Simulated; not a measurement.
# BeTe: computed property card

BeTe:
```
BeTe
1.0
    0.00000     2.82859     2.82859
    2.82859     0.00000     2.82859
    2.82859     2.82859     0.00000
Be Te
1 1
Direct
  0.75000   0.75000   0.75000
  0.50000   0.50000   0.50000
```

Space group F-43m (No. 216), zinc blende; conventional cell a = b = c = 5.6572 Å, α = β = γ = 90.00°.

Method: r²SCAN in a plane-wave PAW code. Geometry: relaxed at this level of theory. Other levels are named where they apply.

**Cell and energy**

```yaml
volume_per_atom: 22.63 Å³
density: 5.01 g/cm³
Formation energy from the elements (no fitted shifts): -45 kJ/mol-atom
```

**Electronic structure**

```yaml
band_gap: 2.38 eV (indirect)
valence_band_maximum: at Γ
conduction_band_minimum: at X (3 equivalent valleys)
smallest_direct_gap_on_the_standard_path: 4.04 eV
electron_effective_mass: 0.25, 0.25, 2.1 mₑ (principal values)
Electron effective mass with spin–orbit coupling: 0.25, 0.25, 2.1 mₑ (principal values)
Hole effective mass, band 1 of 3 at the edge: 0.35 along [100], 2.6 along [110], 0.82 along [111] (mₑ)
Hole effective mass, band 2 of 3 at the edge: 0.35 along [100], 0.35 along [110], 0.82 along [111] (mₑ)
Hole effective mass, band 3 of 3 at the edge: 0.21 along [100], 0.14 along [110], 0.12 along [111] (mₑ)
Hole effective mass with spin–orbit coupling, band 1 of 2 at the edge: 0.32 along [100], 0.62 along [110], 0.76 along [111] (mₑ)
Hole effective mass with spin–orbit coupling, band 2 of 2 at the edge: 0.22 along [100], 0.17 along [110], 0.16 along [111] (mₑ)
HSE06 gap on the r²SCAN cell: 2.69 eV
Gap with spin–orbit coupling: 2.09 eV
```

**Mechanics**

```yaml
Bulk modulus (Birch–Murnaghan fit): 59.3 GPa
Pressure derivative B′: 3.9
Elastic constants (relaxed ions, GPa): C11 = 101, C12 = 38.3, C44 = 52.3
mechanical_stability: stable (all eigenvalues of C positive)
hill_bulk_and_shear_moduli: 59.3 and 42.7 GPa
Young's modulus: 103 GPa
Poisson's ratio: 0.21
debye_temperature_from_the_elastic_constants: 340 K
Piezoelectric stress constants (proper, relaxed ions, C/m²): e14 = e25 = e36 = 0.25
```

**Dielectric response**

```yaml
Electronic dielectric constant ε∞ (DFPT): 6.88
Static dielectric constant ε0 (ions relaxed, cell fixed): 8.18
Born charges (a third of the trace): Be +1.44, Te -1.44 e
Largest static χ(2) component: 16 pm/V
```

**Phonons**

```yaml
Highest zone-centre frequency (without LO–TO term): 13.66 THz
zone_centre_stability: no imaginary mode at Γ
```

**Charges**

```yaml
bader_charges: Be +1.55, Te -1.55 e
```

Measured values beside these (the calculation is for a static lattice, so differences also hold thermal and zero-point effects unless the basis says static lattice):

```tsv
quantity	measured	r²SCAN	basis and source
gap (eV)	2.80	2.38 (2.09 with spin–orbit coupling); HSE06 2.69	temperature not stated; as given in arXiv:1807.05623
a (Å)	5.626	5.657	temperature not stated; as given in Fabio Bernardini, Maria Peressi, Vincenzo Fiorentini, Physical review. B, Condensed matter (2000), arXiv:cond-mat/0007180
B₀ (GPa)	67.0	59.3	room temperature; as given in arXiv:2303.01780
```

The r²SCAN relaxation kept the symmetry of its start. The volume moved by 29 % from the start of the relaxation. Signs of piezoelectric constants follow the polarity of the cell as given. The references are the lowest solids computed at this level, not always the standard phases. Spin–orbit coupling is left out wherever it is not named.

Potentials: the later of the program's two PAW sets.
